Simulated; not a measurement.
With the unnamed program at the LDA level (PAW), ZnCu$_{2}$SnS$_{4}$ in the tetragonal phase (I-4; Pearson symbol tI16) relaxes to a = 5.317 Å, c = 10.643 Å. Cu on 2a has 4 nearest neighbours from 2.25 Å (tetrahedral); Cu on 2c has 4 nearest neighbours from 2.25 Å (tetrahedral); Zn has 4 nearest neighbours from 2.30 Å (tetrahedral); Sn has 4 nearest neighbours from 2.43 Å (tetrahedral). Against the elements it lies at -0.51 eV/atom, with no fitted shifts.

It is gapped at this level: 0.14 eV (direct). The valence maximum lies at Γ and the conduction minimum at Γ. The electron mass is 0.034, 0.040, 0.040 mₑ (principal values). The hole mass is 0.034, 0.68, 0.68 mₑ (principal values).

An equation-of-state fit gives a bulk modulus of 88.0 GPa. Without the LO–TO term the highest mode at Γ lies at 349 cm⁻¹.

Measured, for comparison: c (Å) 10.871 [temperature not stated; as given in S. Poyyapakkam Ramkumar, Y. Gillet, A. Miglio et al., Physical review. B. (2016), arXiv:1610.05678] against 10.643. The calculation is for a static lattice.

Symmetry was held in the LDA relaxation. No spin polarisation was allowed. The references are the lowest solids computed at this level, not always the standard phases. Spin–orbit coupling is left out wherever it is not named.

Potentials: the later of the program's two PAW sets.
